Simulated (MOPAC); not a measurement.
MOPAC input (AM1):

```
AM1 FORCE THERMO(298,298) PRECISE LET GEO-OK AUX(PRECISION=9) THREADS=1
HLi

Li    0.00000000 1    0.00000000 1   -0.39975219 1
H     0.00000000 1    0.00000000 1    1.19511718 1
```

Output:

```
 *******************************************************************************
 **                                                                           **
 **                              MOPAC v23.2.5                                **
 **                                                                           **
 *******************************************************************************
 ** MOPAC's Digital Object Identifier: https://doi.org/10.5281/zenodo.6511958 **
 **                                                                           **
 ** Please cite the open-source release paper for use of this MOPAC version:  **
 ** J. E. Moussa and J. J. P. Stewart (2026)                                  **
 ** MOPAC: An open-source semiempirical molecular orbital program             **
 ** J. Open Source Softw., 11(119), 8025, https://doi.org/10.21105/joss.08025 **
 *******************************************************************************

                              AM1 CALCULATION RESULTS

 *******************************************************************************
 *  AM1        - The AM1 Hamiltonian to be used
 *  GEO-OK     - OVERRIDE INTERATOMIC DISTANCE AND OTHER SAFETY CHECKS
 *  LET        - OVERRIDE SOME SAFETY CHECKS
 *  PRECISE    - TIGHTER CRITERIA TO BE USED
 *  FORCE      - FORCE CALCULATION SPECIFIED
 *  AUX        - OUTPUT AUXILIARY INFORMATION
 *  THERMO     - THERMODYNAMIC QUANTITIES TO BE CALCULATED
 *******************************************************************************
AM1 FORCE THERMO(298,298) PRECISE LET GEO-OK AUX(PRECISION=9) THREADS=1
 HLi

   ATOM   CHEMICAL          X               Y               Z
  NUMBER   SYMBOL      (ANGSTROMS)     (ANGSTROMS)     (ANGSTROMS)

     1      Li          0.00000000  *   0.00000000  *  -0.39975219  *
     2       H          0.00000000  *   0.00000000  *   1.19511718  *

          CARTESIAN COORDINATES

    NO.       ATOM           X           Y           Z

     1        Li          0.0000      0.0000     -0.3998
     2         H          0.0000      0.0000      1.1951

  H: (AM1): M.J.S. DEWAR ET AL, J. AM. CHEM. SOC. 107 3902-3909 (1985)
 Li: (AM1): J. J. P. STEWART, J. MOL. MOD., 10, 155-164 (2004)

           Empirical Formula: H Li  =     2 atoms

      MOLECULAR POINT GROUP   :   C*v

      RHF CALCULATION, NO. OF DOUBLY OCCUPIED LEVELS = 1

          HEAT OF FORMATION =      37.176099 KCALS/MOLE

          CARTESIAN COORDINATE DERIVATIVES

   NUMBER  ATOM         X            Y            Z

     1      Li     -0.013034     0.000000     0.000000
     2       H      0.013034     0.000000     0.000000

 DIPOLE           X         Y         Z       TOTAL
 POINT-CHG.    -2.909     0.000     0.000     2.909
 HYBRID        -2.555     0.000     0.000     2.555
 SUM           -5.464     0.000     0.000     5.464

          GRADIENT NORM =   0.01843

          MOLECULAR WEIGHT =    7.95

          ROTATIONAL CONSTANTS IN CM(-1)

          A =    0.00000000   B =    7.53046406   C =    7.53046406

           PRINCIPAL MOMENTS OF INERTIA IN UNITS OF 10**(-40)*GRAM-CM**2

          A =        0.0000   B =        3.7173   C =        3.7173

          ORIENTATION OF MOLECULE IN FORCE CALCULATION

    NO.       ATOM         X         Y         Z

     1         Li      -0.2023    0.0000    0.0000
     2          H       1.3926    0.0000   -0.0000

    FIRST DERIVATIVES WILL BE USED IN THE CALCULATION OF SECOND DERIVATIVES

    FOR POINT-GROUP C*v  THERE ARE  84 UNIQUE SYMMETRY FUNCTIONS.

(To convert to Hartree/Bohr^2, multiply by (10^(-21) x N x a0^2)/(4.184 x 627.51) =  0.0642)

           FORCE MATRIX IN MILLIDYNES/ANGSTROM

                 Li  1       H  2
 ------------------------------
    Li    1   1.865502
     H    2   1.865493   1.865483

          HEAT OF FORMATION =      37.176099 KCALS/MOLE

          ZERO POINT ENERGY       2.712 KCAL/MOL

           NORMAL COORDINATE ANALYSIS (Total motion = 1 Angstrom)

   Root No.       1

                 1 Sig

                1896.7

           1   -0.1268
           2    0.0000
           3    0.0000
           4    0.8732
           5   -0.0000
           6   -0.0000

           MASS-WEIGHTED COORDINATE ANALYSIS (NORMAL COORDINATES)

   Root No.       1

                 1 Sig

                1896.7

           1   -0.3561
           2    0.0000
           3    0.0000
           4    0.9344
           5   -0.0000
           6   -0.0000

          DESCRIPTION OF VIBRATIONS

 VIBRATION          1    1Sig        ATOM PAIR     ENERGY CONTRIBUTION    RADIAL
 FREQUENCY          1896.75         Li1 -- H 2        +100.0% (100.0%)    100.0%
 TRANSITION DIPOLE   1.0914
 TRAVEL (Ang.)       0.2010
 REDUCED MASS        0.8801
 EFFECTIVE MASS      1.4658
 FORCE CONSTANT      1.8655

      SYMMETRY NUMBER FOR POINT-GROUP C*v =  1

          SYSTEM IS A GROUND STATE

 HLi

          MOLECULE IS LINEAR

          THERE ARE  1 GENUINE VIBRATIONS IN THIS SYSTEM
          THIS THERMODYNAMICS CALCULATION IS LIMITED TO
          MOLECULES WHICH HAVE NO INTERNAL ROTATIONS

                    CALCULATED THERMODYNAMIC PROPERTIES
                                          *
   TEMP. (K)   PARTITION FUNCTION   H.O.F.    ENTHALPY  HEAT CAPACITY ENTROPY
                                   KCAL/MOL   CAL/MOLE    CAL/K/MOL  CAL/K/MOL

 298.00  VIB.     0.1000D+01                     0.5717     0.0176     0.0021
         ROT.     0.2750D+02                   592.1869     1.9872     8.5735
         INT.     0.2751D+02                   592.7585     2.0048     8.5756
         TRA.     0.2166D+26                  1480.4672     4.9680    32.1675
         TOT.                       37.176    2073.2257     6.9728    40.7432

   *: NOTE: HEATS OF FORMATION ARE RELATIVE TO THE
            ELEMENTS IN THEIR STANDARD STATE AT 298K
              (=  Standard Enthalpy of Formation).

            Hvib:  Zero-point energy is not included.
                   frequencies of less than zero cm-1 are not included.
            Hrot = (3/2)RT
            Htra = (3/2)RT + pV = (5/2)RT

            Heat capacity is Cp, not Cv

          For more information, see: HTTP://OpenMOPAC.net/Manual/thermochemistry.html

           FORCE CONSTANT IN CARTESIAN COORDINATES (Millidynes/A)

    ATOM   CHEMICAL       X               Y               Z
   NUMBER   SYMBOL  FORCE CONSTANT  FORCE CONSTANT  FORCE CONSTANT

      1      Li        1.865493        0.000042        0.000042
      2       H        1.865493        0.000042        0.000042

 **********************
 *                    *
 * JOB ENDED NORMALLY *
 *                    *
 **********************

 == MOPAC DONE ==
```
